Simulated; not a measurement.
# PH+ (doublet): one geometry, many settings

What do other methods and options give for PH+ (doublet) at this geometry, and how long do they take?

The runs use an electronic-structure code, Gaussian basis; the settings change from run to run.

17 further runs of the same task are left out: 7 that didn't finish, 10 set aside as unsound or not needed. Runs told in other sessions of the task aren't counted.

## 1. The system

The geometry is a PBE0/def2-TZVP stationary point (not a proven minimum) of the parent state, kept for this charge and spin.

2 atoms, charge 1, spin multiplicity 2.

Atoms are counted from 1 here; the program's logs count them from 0.

Bond lengths: P1–H2 1.427 Å.

## 2. MRCISD+Q(3,7)/cc-pVDZ

File in.yaml:

```yaml
crystal:
  periodic: [false, false, false]
  atoms:
    - {symbol: P, position_ang: [0.000000, 0.000000, 0.000000]}
    - {symbol: H, position_ang: [0.000000, 0.000000, 1.427400]}
basis:
  gaussian: {orbitals: cc-pVDZ}
total_charge: 1
magnetization: {spin_polarized: false, initial_magnetization: 1}
correlation: {method: fic_mrcisd_q, electrons: valence, active_space: {window: {electrons: 3, orbitals: 7}}}
```

Run with:

```
dft run in.yaml --threads 1 --pin off --events-out ev --progress --plain --max-ram 2393MiB
```

Output:

```text
Functional definition: HF
  name "HF"
  cite "Fock, Z. Phys. 61, 126 (1930) doi:10.1007/BF01340294"
  parent pbe
  exchange = exact_x
  correlation = 0
238 factors; integrals over basis functions are off by at most 9.7e-4 eV
mean field evaluation 1: about -9276.9121 eV, gradient 5.5e0 eV
mean field evaluation 2: about -9276.9129 eV, gradient 5.5e0 eV
mean field evaluation 4: about -9277.0705 eV, gradient 2.1e-1 eV
mean field evaluation 8: about -9277.0707 eV, gradient 2.5e-6 eV
mean field evaluation 16: about -9277.0711 eV, gradient 1.1e-1 eV
mean field -9277.07066421 eV, -340.9260586854 hartree, gradient 2.3e-6 eV, S^2 0.750000; 2 other end points of the search recorded, 0 dependent functions left out
reference -9277.07066421 eV, -340.9260586854 hartree; 8, 7 occupied and 15, 16 virtual orbitals, 238 factors
state -9278.45819377 eV, -340.9770494561 hartree
contracted CI cycle   1: correlation 0.00000000 eV, 0.0000000000 hartree, residual 8.68e0 eV
contracted CI cycle   2: correlation -1.31711649 eV, -0.0484031381 hartree, residual 1.76e0 eV
contracted CI cycle   3: correlation -1.38552371 eV, -0.0509170573 hartree, residual 5.92e-1 eV
contracted CI cycle   4: correlation -1.39305696 eV, -0.0511938989 hartree, residual 1.70e-1 eV
contracted CI cycle   5: correlation -1.39364129 eV, -0.0512153726 hartree, residual 4.38e-2 eV
contracted CI cycle   6: correlation -1.39367891 eV, -0.0512167552 hartree, residual 1.21e-2 eV
contracted CI cycle   7: correlation -1.39368179 eV, -0.0512168612 hartree, residual 3.60e-3 eV
contracted CI cycle   8: correlation -1.39368208 eV, -0.0512168717 hartree, residual 1.21e-3 eV
contracted CI cycle   9: correlation -1.39368212 eV, -0.0512168731 hartree, residual 4.84e-4 eV
state -9278.45819377 eV, -340.9770494561 hartree; corrected -9279.89537645 eV, -341.0298649454 hartree
Total energy: -9279.89537645 eV, -341.0298649454 hartree
```

Run time: 1.1 s. Hardware: 1 thread of Arm Neoverse V1, shared host.

From the report: 39 determinants; active occupations 1.92, 0.99, 0.05, 0.01, 0.01, 0.01, 0.01.

## 3. CASSCF(1,5)/6-31G

File in.yaml:

```yaml
crystal:
  periodic: [false, false, false]
  atoms:
    - {symbol: P, position_ang: [0.000000, 0.000000, 0.000000]}
    - {symbol: H, position_ang: [0.000000, 0.000000, 1.427400]}
basis:
  gaussian: {orbitals: 6-31G}
total_charge: 1
magnetization: {spin_polarized: false, initial_magnetization: 1}
correlation: {active_space: {window: {electrons: 1, orbitals: 5}}}
scf: {lower_state_search: light}
```

Launched as before.

Output:

```text
Functional definition: HF
  name "HF"
  cite "Fock, Z. Phys. 61, 126 (1930) doi:10.1007/BF01340294"
  parent pbe
  exchange = exact_x
  correlation = 0
172 factors; integrals over basis functions are off by at most 2.5e-4 eV
mean field evaluation 1: about -9275.7473 eV, gradient 4.4e0 eV
mean field evaluation 2: about -9275.7483 eV, gradient 4.5e0 eV
mean field evaluation 4: about -9275.8575 eV, gradient 1.3e-1 eV
mean field evaluation 8: about -9275.8576 eV, gradient 1.5e-5 eV
mean field evaluation 16: about -9275.8576 eV, gradient 1.6e-4 eV
mean field -9275.85757520 eV, -340.8814784864 hartree, gradient 1.8e-6 eV, S^2 0.750000; 2 other end points of the search recorded, 0 dependent functions left out
reference -9275.85757520 eV, -340.8814784864 hartree; 8, 7 occupied and 7, 8 virtual orbitals, 172 factors
state -9275.85757520 eV, -340.8814784864 hartree
Total energy: -9275.85757520 eV, -340.8814784864 hartree
```

It took 0.12 s on 1 thread of Arm Neoverse V1, shared host.

From the report: 5 determinants; active occupations 1.00, 0.00, 0.00, 0.00, 0.00. With so small a space the active step adds no correlation: the energy is the mean field's.

## 4. NEVPT4(SD)(5,6)/6-31++G**

File in.yaml:

```yaml
crystal:
  periodic: [false, false, false]
  atoms:
    - {symbol: P, position_ang: [0.000000, 0.000000, 0.000000]}
    - {symbol: H, position_ang: [0.000000, 0.000000, 1.427400]}
basis:
  gaussian: {orbitals: "6-31++G**"}
total_charge: 1
magnetization: {spin_polarized: false, initial_magnetization: 1}
correlation: {method: fic_nevpt4_sd, electrons: outside_noble_gas, active_space: {window: {electrons: 5, orbitals: 6}}}
```

Launched as before.

Output:

```text
Functional definition: HF
  name "HF"
  cite "Fock, Z. Phys. 61, 126 (1930) doi:10.1007/BF01340294"
  parent pbe
  exchange = exact_x
  correlation = 0
253 factors; integrals over basis functions are off by at most 7.5e-4 eV
mean field evaluation 1: about -9276.3881 eV, gradient 5.7e0 eV
mean field evaluation 2: about -9276.3906 eV, gradient 5.7e0 eV
mean field evaluation 4: about -9276.5667 eV, gradient 2.2e-1 eV
mean field evaluation 8: about -9276.5670 eV, gradient 2.0e-6 eV
mean field evaluation 16: about -9276.5670 eV, gradient 5.2e-7 eV
mean field -9276.56702092 eV, -340.9075501359 hartree, gradient 2.0e-6 eV, S^2 0.750000; 2 other end points of the search recorded, 0 dependent functions left out
reference -9276.56702092 eV, -340.9075501359 hartree; 8, 7 occupied and 21, 22 virtual orbitals, 253 factors
state -9277.89722291 eV, -340.9564341573 hartree
state -9277.89722291 eV, -340.9564341573 hartree; corrected -9279.20238058 eV, -341.0043978171 hartree
Total energy: -9279.20238058 eV, -341.0043978171 hartree
```

Run time: 0.75 s. Hardware: 1 thread of Arm Neoverse V1, shared host.

From the report: 74 determinants; active occupations 1.98, 1.93, 1.00, 0.05, 0.03, 0.01.

## 5. CCSDT on ROHF/aug-cc-pVDZ

File in.yaml:

```yaml
crystal:
  periodic: [false, false, false]
  atoms:
    - {symbol: P, position_ang: [0.000000, 0.000000, 0.000000]}
    - {symbol: H, position_ang: [0.000000, 0.000000, 1.427400]}
basis:
  gaussian: {orbitals: aug-cc-pVDZ}
total_charge: 1
magnetization: {spin_polarized: false, initial_magnetization: 1}
correlation: {method: ccsdt, electrons: outside_noble_gas}
output: {forces: true}
```

Launched as before.

Output:

```text
Functional definition: HF
  name "HF"
  cite "Fock, Z. Phys. 61, 126 (1930) doi:10.1007/BF01340294"
  parent pbe
  exchange = exact_x
  correlation = 0
591 factors; integrals over basis functions are off by at most 1.0e-7 eV
mean field evaluation 1: about -9276.9069 eV, gradient 5.8e0 eV
mean field evaluation 2: about -9276.9068 eV, gradient 5.8e0 eV
mean field evaluation 4: about -9277.1026 eV, gradient 2.5e-1 eV
mean field evaluation 8: about -9277.1030 eV, gradient 1.4e-6 eV
mean field evaluation 16: about -9277.1028 eV, gradient 1.7e-1 eV
mean field evaluation 32: about -9277.1030 eV, gradient 3.0e-4 eV
mean field -9277.10300720 eV, -340.9272472683 hartree, gradient 1.4e-6 eV, S^2 0.750000; 2 other end points of the search recorded, 0 dependent functions left out
mean field evaluation 64: about -9277.2359 eV, gradient 4.9e-2 eV
5 core orbitals not correlated: weight in the atoms' cores, before any rotation towards them, 1.000 or more for the frozen orbitals, at most 0.000 for the correlated occupied ones
reference -9277.10300720 eV, -340.9272472683 hartree; 3, 2 occupied and 28, 29 virtual orbitals, 591 factors
second order -2.03801696 eV of doubles, -0.07953163 eV of singles
cycle   1  -2.59678728 eV  change   -4.8e-1 eV  update   5.9e-2
cycle   2  -2.86452145 eV  change   -2.7e-1 eV  update   2.7e-2
cycle   3  -2.88289498 eV  change   -1.8e-2 eV  update   7.5e-3
cycle   4  -2.88655739 eV  change   -3.7e-3 eV  update   2.7e-3
cycle   5  -2.88554091 eV  change    1.0e-3 eV  update   1.2e-3
cycle   6  -2.88539265 eV  change    1.5e-4 eV  update   4.7e-4
cycle   7  -2.88578976 eV  change   -4.0e-4 eV  update   1.8e-4
cycle   8  -2.88575103 eV  change    3.9e-5 eV  update   5.8e-5
cycle   9  -2.88570145 eV  change    5.0e-5 eV  update   2.1e-5
cycle  10  -2.88571344 eV  change   -1.2e-5 eV  update   7.9e-6
cycle  11  -2.88571778 eV  change   -4.3e-6 eV  update   3.7e-6
cycle  12  -2.88571775 eV  change    3.2e-8 eV  update   1.7e-6
cycle  13  -2.88571622 eV  change    1.5e-6 eV  update   6.9e-7
cycle  14  -2.88571623 eV  change   -1.6e-8 eV  update   2.4e-7
the calculation of the forces begins
Total energy: -9279.98872343 eV, -341.0332953839 hartree
Atom 0 at     0.000000     0.000000     0.000000 Å, force    -0.000000     0.000000    -0.393659 eV/Å
Atom 1 at     0.000000     0.000000     1.427400 Å, force     0.000000    -0.000000     0.393659 eV/Å
Dipole moment:    -0.000000     0.000000     0.130480 e Å
```

It took 8.5 s on 1 thread of Arm Neoverse V1, shared host.

From the report: correlation -2.8857 eV; T1 0.021; largest double amplitude 0.08.

## 6. CCSDT on UHF/6-31++G**

File in.yaml:

```yaml
crystal:
  periodic: [false, false, false]
  atoms:
    - {symbol: P, position_ang: [0.000000, 0.000000, 0.000000]}
    - {symbol: H, position_ang: [0.000000, 0.000000, 1.427400]}
basis:
  gaussian: {orbitals: "6-31++G**"}
total_charge: 1
magnetization: {spin_polarized: true, initial_magnetization: 1}
correlation: {method: ccsdt, electrons: outside_noble_gas}
accuracy: high
scf: {lower_state_search: off}
```

Same command.

Output:

```text
Functional definition: HF
  name "HF"
  cite "Fock, Z. Phys. 61, 126 (1930) doi:10.1007/BF01340294"
  parent pbe
  exchange = exact_x
  correlation = 0
these checks for a lower state are left out or cut short: stability, starts, cluster_reference, orbital_swaps, neighbouring_geometries, increment
441 factors; integrals over basis functions are off by at most 4.1e-9 eV
mean field evaluation 1: about -9276.4068 eV, gradient 5.4e0 eV
mean field evaluation 2: about -9276.4096 eV, gradient 5.4e0 eV
mean field evaluation 4: about -9276.6830 eV, gradient 3.4e-1 eV
mean field evaluation 8: about -9276.6847 eV, gradient 2.0e-7 eV
mean field -9276.68465320 eV, -340.9118730423 hartree, gradient 4.5e-8 eV, S^2 0.760420; 0 other end points of the search recorded, 0 dependent functions left out
5 core orbitals not correlated: weight in the atoms' cores, before any rotation towards them, 1.000 or more for the frozen orbitals, at most 0.000 for the correlated occupied ones
reference -9276.68465320 eV, -340.9118730423 hartree; 3, 2 occupied and 21, 22 virtual orbitals, 441 factors
second order -1.86898675 eV of doubles, -0.00000000 eV of singles
cycle   1  -2.29827307 eV  change   -4.3e-1 eV  update   5.7e-2
cycle   2  -2.56222796 eV  change   -2.6e-1 eV  update   2.7e-2
cycle   3  -2.57578981 eV  change   -1.4e-2 eV  update   6.6e-3
cycle   4  -2.57775736 eV  change   -2.0e-3 eV  update   2.1e-3
cycle   5  -2.57700005 eV  change    7.6e-4 eV  update   1.0e-3
cycle   6  -2.57690865 eV  change    9.1e-5 eV  update   4.0e-4
cycle   7  -2.57722404 eV  change   -3.2e-4 eV  update   1.3e-4
cycle   8  -2.57717128 eV  change    5.3e-5 eV  update   4.2e-5
cycle   9  -2.57715368 eV  change    1.8e-5 eV  update   1.7e-5
cycle  10  -2.57716824 eV  change   -1.5e-5 eV  update   7.3e-6
cycle  11  -2.57717035 eV  change   -2.1e-6 eV  update   3.2e-6
cycle  12  -2.57716950 eV  change    8.5e-7 eV  update   1.5e-6
cycle  13  -2.57716835 eV  change    1.1e-6 eV  update   4.4e-7
cycle  14  -2.57716862 eV  change   -2.6e-7 eV  update   1.5e-7
cycle  15  -2.57716865 eV  change   -3.7e-8 eV  update   4.6e-8
cycle  16  -2.57716867 eV  change   -1.7e-8 eV  update   2.1e-8
cycle  17  -2.57716867 eV  change    2.9e-9 eV  update   1.5e-8
cycle  18  -2.57716867 eV  change   -5.6e-9 eV  update   6.6e-9
cycle  19  -2.57716867 eV  change    1.3e-9 eV  update   2.5e-9
cycle  20  -2.57716867 eV  change    1.3e-9 eV  update   1.0e-9
cycle  21  -2.57716867 eV  change   4.3e-10 eV  update  4.4e-10
Total energy: -9279.26182187 eV, -341.0065822440 hartree
Checks for a lower state left out: stability, starts, cluster_reference, orbital_swaps, neighbouring_geometries, increment
```

Run time: 1.3 s. Hardware: 1 thread of Arm Neoverse V1, shared host.

From the report: ⟨S²⟩ of the determinant 0.760 (pure doublet: 0.75); correlation -2.5772 eV; T1 0.013; largest double amplitude 0.08.

(Part 1 of 2 ends here.)
